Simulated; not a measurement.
According to the unnamed program at the PBE level (PAW), Bi2Te3 in the trigonal phase (R-3m; Bi on 6c, Te on 6c, Te on 3a) relaxes to a = 4.448 Å, c = 31.943 Å. Bi has 6 nearest neighbours from 3.09 Å (octahedral); Te on 6c has 3 nearest neighbours from 3.09 Å (trigonal pyramidal); Te on 3a has 6 nearest neighbours from 3.29 Å (octahedral). Its formation energy from the elements is -0.24 eV/atom, with no fitted shifts.

The Kohn–Sham gap is 0.50 eV (direct). The valence maximum lies at Γ and the conduction minimum at Γ.

Measured, for comparison: a (Å) 4.386 [temperature not stated; as given in Xin Luo, Michael B. Sullivan, Su Ying Quek, Physical Review B (2012), arXiv:1308.1523] against 4.448; c (Å) 30.497 [temperature not stated; as given in Xin Luo, Michael B. Sullivan, Su Ying Quek, Physical Review B (2012), arXiv:1308.1523] against 31.943; ΔH_f (eV/atom) -0.16 [room temperature; 298 K; as given in Amanda Wang, Ryan Kingsbury, Matthew McDermott et al., Scientific Reports (2021), doi:10.1038/s41598-021-94550-5] against -0.24. The calculation is for a static lattice.

Symmetry was held in the PBE relaxation. A crystal of weakly bound layers computed without a dispersion correction: the cell and the soft elastic constants depend strongly on that. The references are the lowest solids computed at this level, not always the standard phases. Spin–orbit coupling is left out wherever it is not named.

Potentials: the later of the program's two PAW sets.
